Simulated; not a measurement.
Q: SrO (rock salt, Fm-3m) is relaxed with LDA (plane waves, PAW). What lattice parameters of the conventional cell result?

A: a = 5.065 Å.

Q: Is it a metal or does it have a gap at this level?

A: A gap of 3.12 eV, indirect.

Measured, for comparison: a (Å) 5.160 [room temperature; 300 K; as given in Juan A. Santana, Jaron T. Krogel, Paul R. C. Kent et al., The Journal of Chemical Physics (2016), arXiv:1608.06321] against 5.065. The calculation is for a static lattice.

Symmetry was held in the LDA relaxation; phonons on a q-mesh show no instability. Spin–orbit coupling is left out wherever it is not named.

Potentials: the earlier of the program's two PAW sets. The files were generated under PBE; for other functionals the program regenerates the frozen cores, and for LDA and PBEsol the local potential too.
